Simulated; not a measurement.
# SiNH (singlet): one geometry, many settings at distance N2–H3 = 1.850 Å, part 2 of 2

Gaussian basis; the settings change from run to run.

### Step 5. HF/6-31G

in.yaml

```yaml
crystal:
  periodic: [false, false, false]
  atoms:
    - {symbol: Si, position_ang: [0.000000, 0.000000, -1.647091]}
    - {symbol: N, position_ang: [0.000000, 0.000000, -0.101454]}
    - {symbol: H, position_ang: [0.000000, 0.000000, 1.748546]}
basis:
  gaussian: {orbitals: 6-31G, point_charges: [{charge: -1.00, position_ang: [2.594, 0.757, 0.510]}]}
magnetization: {spin_polarized: true, initial_magnetization: 0}
hamiltonian: {xc: hf}
scf: {lower_state_search: light}
output: {orbitals: {seedname: orbitals}}
```

Run with:

```
> dft run in.yaml --threads 1 --pin off --events-out ev --progress --plain --max-ram 2393MiB
```

The log of the run:

```text
Functional definition: HF
  name "HF"
  cite "Fock, Z. Phys. 61, 126 (1930) doi:10.1007/BF01340294"
  parent pbe
  exchange = exact_x
  correlation = 0
305 factors; integrals over basis functions are off by at most 1.5e-4 eV
mean field evaluation 1: about -9348.0317 eV, gradient 2.6e1 eV
mean field evaluation 2: about -9348.0700 eV, gradient 2.6e1 eV
mean field evaluation 4: about -9351.5487 eV, gradient 1.6e0 eV
mean field evaluation 8: about -9351.5856 eV, gradient 1.6e-1 eV
mean field evaluation 16: about -9351.6246 eV, gradient 7.0e-1 eV
mean field evaluation 32: about -9352.9137 eV, gradient 1.2e0 eV
mean field evaluation 64: about -9349.8637 eV, gradient 7.8e0 eV
mean field evaluation 96: about -9348.5603 eV, gradient 7.5e0 eV
mean field evaluation 128: about -9351.2437 eV, gradient 5.4e-1 eV
mean field evaluation 160: about -9348.0317 eV, gradient 2.6e1 eV
mean field evaluation 192: about -9335.7263 eV, gradient 1.8e1 eV
mean field evaluation 224: about -9351.4456 eV, gradient 3.2e-1 eV
mean field -9352.94445457 eV, -343.7143690521 hartree, gradient 2.0e-5 eV, S^2 1.356160; 8 other end points of the search recorded, 0 dependent functions left out
reference -9352.94445457 eV, -343.7143690521 hartree; 11, 11 occupied and 13, 13 virtual orbitals, 305 factors
Total energy: -9352.94445457 eV, -343.7143690521 hartree
```

Wall time 0.51 s (1 thread of Arm Neoverse V1, shared host).

From the report: ⟨S²⟩ of the determinant 1.356 (pure singlet: 0.00). The determinant is far from a pure spin state, so its energy mixes those of several spin states (harmless only where they are near-degenerate, as at dissociation).

### Step 6. BCCD(T) on UHF/6-31G

in.yaml

```yaml
crystal:
  periodic: [false, false, false]
  atoms:
    - {symbol: Si, position_ang: [0.000000, 0.000000, -1.647091]}
    - {symbol: N, position_ang: [0.000000, 0.000000, -0.101454]}
    - {symbol: H, position_ang: [0.000000, 0.000000, 1.748546]}
basis:
  gaussian: {orbitals: 6-31G}
magnetization: {spin_polarized: true, initial_magnetization: 0}
correlation: {method: bccd_t, electrons: all, diis_vectors: 4}
scf: {lower_state_search: off}
```

The command is unchanged.

The log of the run:

```text
Functional definition: HF
  name "HF"
  cite "Fock, Z. Phys. 61, 126 (1930) doi:10.1007/BF01340294"
  parent pbe
  exchange = exact_x
  correlation = 0
these checks for a lower state are left out or cut short: stability, starts, cluster_reference, orbital_swaps, neighbouring_geometries, increment
305 factors; integrals over basis functions are off by at most 1.5e-4 eV
mean field evaluation 1: about -9347.4904 eV, gradient 2.9e1 eV
mean field evaluation 2: about -9347.5257 eV, gradient 2.9e1 eV
mean field evaluation 4: about -9351.8081 eV, gradient 1.7e0 eV
mean field evaluation 8: about -9351.8478 eV, gradient 1.6e-1 eV
mean field -9351.84822621 eV, -343.6740834029 hartree, gradient 2.6e-6 eV, S^2 0.000000; 0 other end points of the search recorded, 0 dependent functions left out
reference -9351.84822621 eV, -343.6740834029 hartree; 11, 11 occupied and 13, 13 virtual orbitals, 305 factors
second order -6.14148495 eV of doubles, -0.00000000 eV of singles
cycle   1  -5.48321196 eV  change    6.6e-1 eV  update   1.7e-1
cycle   2  -5.99030277 eV  change   -5.1e-1 eV  update   8.9e-2
cycle   3  -6.20302304 eV  change   -2.1e-1 eV  update   4.8e-2
cycle   4  -6.26917891 eV  change   -6.6e-2 eV  update   2.1e-2
cycle   5  -6.28112828 eV  change   -1.2e-2 eV  update   6.8e-3
cycle   6  -6.28557188 eV  change   -4.4e-3 eV  update   2.8e-3
cycle   7  -6.28110288 eV  change    4.5e-3 eV  update   1.2e-3
cycle   8  -6.28210923 eV  change   -1.0e-3 eV  update   5.5e-4
cycle   9  -6.28170008 eV  change    4.1e-4 eV  update   3.2e-4
cycle  10  -6.28115767 eV  change    5.4e-4 eV  update   1.4e-4
cycle  11  -6.28127104 eV  change   -1.1e-4 eV  update   8.3e-5
cycle  12  -6.28111715 eV  change    1.5e-4 eV  update   4.6e-5
cycle  13  -6.28113126 eV  change   -1.4e-5 eV  update   1.6e-5
cycle  14  -6.28116541 eV  change   -3.4e-5 eV  update   8.0e-6
cycle  15  -6.28116549 eV  change   -8.4e-8 eV  update   4.9e-6
perturbative correction -0.44907092 eV, -0.0165030518 hartree
Total energy: -9358.57846262 eV, -343.9214150290 hartree
Checks for a lower state left out: stability, starts, cluster_reference, orbital_swaps, neighbouring_geometries, increment
```

Run time: 0.75 s. Hardware: 1 thread of Arm Neoverse V1, shared host.

From the report: ⟨S²⟩ of the determinant 0.000 (pure singlet: 0.00); correlation -6.7302 eV; largest double amplitude 0.17.

### Step 7. CISD/pcseg-2

in.yaml

```yaml
crystal:
  periodic: [false, false, false]
  atoms:
    - {symbol: Si, position_ang: [0.000000, 0.000000, -1.647091]}
    - {symbol: N, position_ang: [0.000000, 0.000000, -0.101454]}
    - {symbol: H, position_ang: [0.000000, 0.000000, 1.748546]}
basis:
  gaussian: {orbitals: pcseg-2}
hamiltonian: {pseudopotentials: {relativity: none}}
correlation: {active_space: {ras: {orbitals: [5, 0, 67], electrons: 10, max_holes: 2, max_particles: 2}, fixed_orbitals: true}}
```

Launched as before.

The log of the run:

```text
Functional definition: HF
  name "HF"
  cite "Fock, Z. Phys. 61, 126 (1930) doi:10.1007/BF01340294"
  parent pbe
  exchange = exact_x
  correlation = 0
476 factors; integrals over basis functions are off by at most 1.4e-3 eV
mean field evaluation 1: about -9349.3378 eV, gradient 4.7e1 eV
mean field evaluation 2: about -9349.3449 eV, gradient 4.7e1 eV
mean field evaluation 4: about -9354.4938 eV, gradient 3.8e0 eV
mean field evaluation 8: about -9354.5646 eV, gradient 1.2e-1 eV
mean field -9354.56473524 eV, -343.7739132683 hartree, gradient 2.5e-6 eV, S^2 0.000000; 0 other end points of the search recorded, 0 dependent functions left out
reference -9354.56473524 eV, -343.7739132683 hartree; 11, 11 occupied and 67, 67 virtual orbitals, 476 factors
state -9362.92518970 eV, -344.0811543028 hartree
Total energy: -9362.92518970 eV, -344.0811543028 hartree
```

Wall time 2.5 s (1 thread of Arm Neoverse V1, shared host).

From the report: 41,734 determinants.

### Step 8. CISD/6-31G

in.yaml

```yaml
crystal:
  periodic: [false, false, false]
  atoms:
    - {symbol: Si, position_ang: [0.000000, 0.000000, -1.647091]}
    - {symbol: N, position_ang: [0.000000, 0.000000, -0.101454]}
    - {symbol: H, position_ang: [0.000000, 0.000000, 1.748546]}
basis:
  gaussian: {orbitals: 6-31G, fitting: {mean_field: def2-universal-jkfit}}
hamiltonian: {pseudopotentials: {relativity: none}}
correlation: {active_space: {ras: {orbitals: [5, 0, 13], electrons: 10, max_holes: 2, max_particles: 2}, fixed_orbitals: true}}
accuracy: high
output: {forces: true}
```

Same command.

The log of the run:

```text
Functional definition: HF
  name "HF"
  cite "Fock, Z. Phys. 61, 126 (1930) doi:10.1007/BF01340294"
  parent pbe
  exchange = exact_x
  correlation = 0
223 factors; integrals over basis functions are off by at most 1.4e-1 eV
mean field evaluation 1: about -9347.5328 eV, gradient 4.1e1 eV
mean field evaluation 2: about -9343.9670 eV, gradient 5.5e1 eV
mean field evaluation 4: about -9351.8434 eV, gradient 6.2e-1 eV
mean field evaluation 8: about -9351.8478 eV, gradient 2.9e-8 eV
mean field -9351.84779985 eV, -343.6740677342 hartree, gradient 2.9e-8 eV, S^2 0.000000; 0 other end points of the search recorded, 0 dependent functions left out
reference -9351.84779985 eV, -343.6740677342 hartree; 11, 11 occupied and 13, 13 virtual orbitals, 223 factors
state -9357.36684629 eV, -343.8768889502 hartree
the calculation of the forces begins
Total energy: -9357.36684629 eV, -343.8768889502 hartree
Atom 0 at     0.000000     0.000000    -1.647091 Å, force    -0.000000    -0.000000    -3.886845 eV/Å
Atom 1 at     0.000000     0.000000    -0.101454 Å, force     0.000000    -0.000000     8.230175 eV/Å
Atom 2 at     0.000000     0.000000     1.748546 Å, force     0.000000     0.000000    -4.343331 eV/Å
Dipole moment:     0.000000     0.000000    -0.004061 e Å
```

Run time: 0.51 s. Hardware: 1 thread of Arm Neoverse V1, shared host.

From the report: 1,764 determinants.

### Step 9. MP2 on RHF/def2-TZVP

in.yaml

```yaml
crystal:
  periodic: [false, false, false]
  atoms:
    - {symbol: Si, position_ang: [0.000000, 0.000000, -1.647091]}
    - {symbol: N, position_ang: [0.000000, 0.000000, -0.101454]}
    - {symbol: H, position_ang: [0.000000, 0.000000, 1.748546]}
basis:
  gaussian: {orbitals: def2-TZVP}
magnetization: {spin_polarized: false}
correlation: {method: mp2, electrons: outside_noble_gas}
```

Launched as before.

The log of the run:

```text
Functional definition: HF
  name "HF"
  cite "Fock, Z. Phys. 61, 126 (1930) doi:10.1007/BF01340294"
  parent pbe
  exchange = exact_x
  correlation = 0
465 factors; integrals over basis functions are off by at most 1.6e-3 eV
mean field evaluation 1: about -9349.6600 eV, gradient 4.6e1 eV
mean field evaluation 2: about -9349.6737 eV, gradient 4.6e1 eV
mean field evaluation 4: about -9354.6055 eV, gradient 3.6e0 eV
mean field evaluation 8: about -9354.6730 eV, gradient 1.2e-1 eV
mean field -9354.67314967 eV, -343.7778974250 hartree, gradient 1.1e-6 eV, S^2 0.000000; 0 other end points of the search recorded, 0 dependent functions left out; unrestricted orbitals would lower it
mean field evaluation 16: about -9354.7964 eV, gradient 1.1e1 eV
unrestricted determinant -9355.69606455 eV, -343.8154888536 hartree, S^2 0.9987
6 core orbitals not correlated: weight in the atoms' cores, before any rotation towards them, 1.000 or more for the frozen orbitals, at most 0.000 for the correlated occupied ones
reference -9354.67314967 eV, -343.7778974250 hartree; 5, 5 occupied and 63, 63 virtual orbitals, 465 factors
second order -9.28468273 eV of doubles, -0.00000000 eV of singles
Total energy: -9363.95783240 eV, -344.1191032221 hartree
```

It took 0.69 s on 1 thread of Arm Neoverse V1, shared host.

### Step 10. HF/6-31G

Changes to in.yaml since step 9:

```diff
@@ -7,4 +7,7 @@
 basis:
-  gaussian: {orbitals: def2-TZVP}
+  gaussian: {orbitals: 6-31G}
 magnetization: {spin_polarized: false}
-correlation: {method: mp2, electrons: outside_noble_gas}
+hamiltonian: {xc: hf}
+accuracy: high
+scf: {lower_state_search: off}
+output: {orbitals: {seedname: orbitals}}
```

Same command.

The log of the run:

```text
Functional definition: HF
  name "HF"
  cite "Fock, Z. Phys. 61, 126 (1930) doi:10.1007/BF01340294"
  parent pbe
  exchange = exact_x
  correlation = 0
these checks for a lower state are left out or cut short: stability, starts, cluster_reference, orbital_swaps, neighbouring_geometries, increment
522 factors; integrals over basis functions are off by at most 3.5e-9 eV
mean field evaluation 1: about -9347.5309 eV, gradient 4.1e1 eV
mean field evaluation 2: about -9347.5348 eV, gradient 4.1e1 eV
mean field evaluation 4: about -9351.8143 eV, gradient 2.3e0 eV
mean field evaluation 8: about -9351.8483 eV, gradient 4.6e-4 eV
mean field -9351.84834474 eV, -343.6740877586 hartree, gradient 2.4e-8 eV, S^2 0.000000; 0 other end points of the search recorded, 0 dependent functions left out
reference -9351.84834474 eV, -343.6740877586 hartree; 11, 11 occupied and 13, 13 virtual orbitals, 522 factors
Total energy: -9351.84834474 eV, -343.6740877586 hartree
Checks for a lower state left out: stability, starts, cluster_reference, orbital_swaps, neighbouring_geometries, increment
```

Run time: 0.21 s. Hardware: 1 thread of Arm Neoverse V1, shared host.

### Step 11. The runs in one table

Where basis and cores are those of an earlier FCI/6-31G run (-9358.4942 eV), and the state is the same kind, the miss against it is given.

```tsv
level	correlated	functions	energy (eV)	from FCI (meV)	time
MRCISD+Q(relaxed)(6,4)/cc-pVDZ	outside noble gas	37	-9362.5418		1.2 s
BCCD(T)/aug-cc-pVDZ (on PBE0 orbitals, relativity set)	valence	59	-9378.6619		7.5 s
CCSDT(Q)/B on RHF/cc-pVDZ	outside noble gas	37	-9362.7364		4.2 s
HF/6-31G (beside a point charge)		24	-9352.9445		0.51 s
BCCD(T) on UHF/6-31G	all	24	-9358.5785		0.75 s
CISD/pcseg-2	valence	78	-9362.9252		2.5 s
CISD/6-31G	valence	24	-9357.3668		0.51 s
MP2 on RHF/def2-TZVP	outside noble gas	74	-9363.9578		0.69 s
HF/6-31G		24	-9351.8483	6645.9	0.21 s
```

### Step 12. What came out

The summary covers parts 1 to 2.

| quantity | value |
| --- | --- |
| runs | 9 |
| quickest | HF/6-31G, 0.21 s |
| slowest | BCCD(T)/aug-cc-pVDZ (on PBE0 orbitals, relativity set), 7.5 s |

**Reading.** Total energies in different bases, with other cores or another treatment of relativity can't be set against each other. BCCD(T)/aug-cc-pVDZ (on PBE0 orbitals, relativity set) took 36 times as long as HF/6-31G; the jobs differ in more than the method. Hartree-Fock, CASSCF and CASCI lack dynamic correlation by design.
